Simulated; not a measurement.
Ag2O:
```cif
data_Ag4O2
_chemical_formula_sum 'Ag4 O2'
_space_group_name_H-M_alt 'P 1'
_space_group_IT_number 1
_cell_length_a 4.70634
_cell_length_b 4.70634
_cell_length_c 4.70634
_cell_angle_alpha 90.000
_cell_angle_beta 90.000
_cell_angle_gamma 90.000
loop_
_space_group_symop_operation_xyz
  'x, y, z'
loop_
_atom_site_label
_atom_site_type_symbol
_atom_site_fract_x
_atom_site_fract_y
_atom_site_fract_z
_atom_site_occupancy
Ag1 Ag 0.75000 0.75000 0.75000 1
Ag2 Ag 0.75000 0.25000 0.25000 1
Ag3 Ag 0.25000 0.25000 0.75000 1
Ag4 Ag 0.25000 0.75000 0.25000 1
O1 O 0.00000 0.00000 0.00000 1
O2 O 0.50000 0.50000 0.50000 1
```

Relaxed with PBEsol. PBEsol in a plane-wave PAW code gives no gap.

**Question.** What gap does HSE06 give on the same cell (PAW)?

**Answer.** 1.20 eV. The hybrid was solved on a coarser mesh and at special points; its gap is the smallest among all of these. On such a mesh it can open a false gap in a semimetal.

```csv
k,v1 PBEsol,c1 PBEsol,v1 HSE06,c1 HSE06
Γ,0.00,0.00,0.00,1.20
R,-0.70,2.42,(withheld),(withheld)
M,-0.85,2.00,(withheld),(withheld)
X,-0.49,2.04,(withheld),(withheld)
```

**Question.** Top valence (v1) and lowest conduction level (c1) in eV from each method's valence maximum (which need not be a listed point): supply the withheld HSE06 values.

**Answer.** 
- X, v1 HSE06: -0.49
- X, c1 HSE06: 3.34
- R, v1 HSE06: -0.79
- R, c1 HSE06: 3.67
- M, v1 HSE06: -0.91
- M, c1 HSE06: 3.32

Cost on shared cores: the PBEsol run (SCF on a 9×9×9 mesh, then bands and DOS) around 20 core-seconds (rough), the HSE06 run (SCF on 4×4×4, then a few points) very roughly 50 core-seconds; the tasks are unlike.

Space group Pn-3m. The PBEsol relaxation kept the symmetry of its start. At this level the phase is mechanically unstable. The run is not spin-polarised. The measured gap is 1.20 eV (photoconductivity; temperature not stated; as given in Jiangang He, Cesare Franchini, Journal of Physics Condensed Matter (2017), arXiv:1706.08159), which this level misses. Spin–orbit coupling is left out wherever it is not named.

Potentials: the later of the program's two PAW sets.
